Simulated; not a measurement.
SnO:
```
CELL_PARAMETERS angstrom
      3.83837     0.00000     0.00000
      0.00000     3.83837     0.00000
      0.00000     0.00000     4.76291
ATOMIC_POSITIONS crystal
  Sn 0.50000 0.00000 0.24305
  Sn 0.00000 0.50000 0.75695
  O  0.00000 0.00000 0.00000
  O  0.50000 0.50000 0.00000
```

Relaxed with PBE+D3(BJ). PBE+D3(BJ) in a plane-wave PAW code gives no gap.

### Question
What gap does HSE06 give on the same cell (PAW)?

### Answer
0.35 eV. The hybrid was solved on a coarser mesh and at special points; its gap is the smallest among all of these. On such a mesh it can open a false gap in a semimetal.

```csv
k,v1 PBE+D3(BJ),c1 PBE+D3(BJ),v1 HSE06,c1 HSE06
Γ,0.00,2.18,[?],[?]
Z,-2.08,1.76,-2.69,2.41
M,-1.87,0.00,-2.21,0.35
A,-2.40,2.34,[?],[?]
R,-1.68,2.70,[?],[?]
X,-2.67,3.29,[?],[?]
```

### Question
Top valence (v1) and lowest conduction level (c1) in eV from each method's valence maximum (which need not be a listed point): supply the withheld HSE06 values.

### Answer

- R, v1 HSE06: -2.14
- R, c1 HSE06: 3.31
- Γ, v1 HSE06: 0.00
- Γ, c1 HSE06: 2.86
- A, v1 HSE06: -3.15
- A, c1 HSE06: 2.80
- X, v1 HSE06: -3.18
- X, c1 HSE06: 3.98

Cost on shared cores: the PBE+D3(BJ) run (SCF on a 11×11×9 mesh, then bands and DOS) around 60 core-seconds (rough), the HSE06 run (SCF on 5×5×4, then a few points) roughly 2.5 core-minutes; the tasks are unlike.

Space group P4/nmm. The cell was relaxed with PBE+D3(BJ) under the symmetry of its start; of distortions, only those at the zone centre were tested. The measured gap is 0.70 eV (temperature not stated; as given in David Waroquiers, Aurélien Lherbier, Anna Miglio et al., Physical Review B (2013), arXiv:1302.6756), which this level misses. Scalar-relativistic: spin–orbit coupling is off unless named, which matters more the heavier the elements.

Potentials: the later of the program's two PAW sets.
